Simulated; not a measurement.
## Property card for TaSiAs

Theory: DFT r2SCAN, scalar-relativistic, plane waves, PAW.

Cutoff 500 eV; k points 10×10×6 on the computed 6-atom cell (Γ-centred); Gaussian smearing, width 0.10 eV; no spin polarisation.

The structure is relaxed at this level of theory with its symmetry kept. Whether it is the stable form of this composition wasn't checked.

```xyz
6
Lattice="3.5014 0.0000 0.0000 0.0000 3.5014 0.0000 0.0000 0.0000 7.8729" Properties=species:S:1:pos:R:3 pbc="T T T"
Ta    1.7507    0.0000    2.0033
Ta    0.0000    1.7507    5.8696
Si    0.0000    0.0000    0.0000
Si    1.7507    1.7507    0.0000
As    1.7507    0.0000    4.8245
As    0.0000    1.7507    3.0483
```

* Space group: P4/nmm (No. 129)
* Volume per atom: 16.09 Å³
* Formation energy from the elements' standard states (uncorrected): -0.547 eV/atom
* Generalised Kohn–Sham band gap: none (metal)
* Density of states at the Fermi level: 1.21 states/eV per cell
* Löwdin character within 0.5 eV of the Fermi level: Ta 5d 54 %, As 4p 23 %, Si 3p 10 %, unprojected 5 %
* Bulk modulus: 167 GPa
* Its pressure derivative: 4.5
* Bader charges (e): Ta (2 in the cell) 1.26, Si (2 in the cell) -0.43, As (2 in the cell) -0.83

Spin-orbit coupling is left out, which matters for the bands of heavy elements.

Time and hardware: 12 of the runs behind this needed 3 s to 4.9 min of wall time each (median 3.1 min), on one thread of Arm Neoverse V1 (where recorded). For example: r2SCAN fixed-volume relaxation (7 runs), 2.7 to 4.9 min each; r2SCAN single point, 3.4 min; r2SCAN cell relaxation, 4.5 min. The times give a sense of scale, and aren't a controlled comparison. Some hosts were shared, and the program was a development build.
